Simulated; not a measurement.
HfN (rock salt, Fm-3m), DFT-PBE with PAW potentials, all energies at zero smearing, with the estimated change up to a 700 eV cutoff added, with one set of potentials and settings (totals compare only within such a set). Cell of 2 atoms (1 Hf, 1 N): -16109.535 eV.

| element | reference phase | E (eV/atom) |
|---|---|---|
| Hf | P6_3/mmc, 2 atoms in the cell | -15722.2087 |
| N | Pa-3, 8 atoms in the cell | -384.0342 |

Formation energy per atom, worked out: (-16109.535 − 1×(-15722.2087) − 1×(-384.0342))/2 = -1.646 eV/atom (-159 kJ per mol of atoms), at 0 K, without zero-point energy or fitted corrections.

Measured, for comparison: ΔH_f (eV/atom) -1.94 [room temperature; 298 K; as given in Rico Friedrich, Stefano Curtarolo, The Journal of Chemical Physics (2024), arXiv:2310.18187] against -1.65. The calculation is for a static lattice.

The PBE relaxation kept the symmetry of its start. The run is not spin-polarised. The references are the lowest solids computed at this level, not always the standard phases (solids in place of the gases). Spin–orbit coupling is left out wherever it is not named.

Potentials: the earlier of the program's two PAW sets.
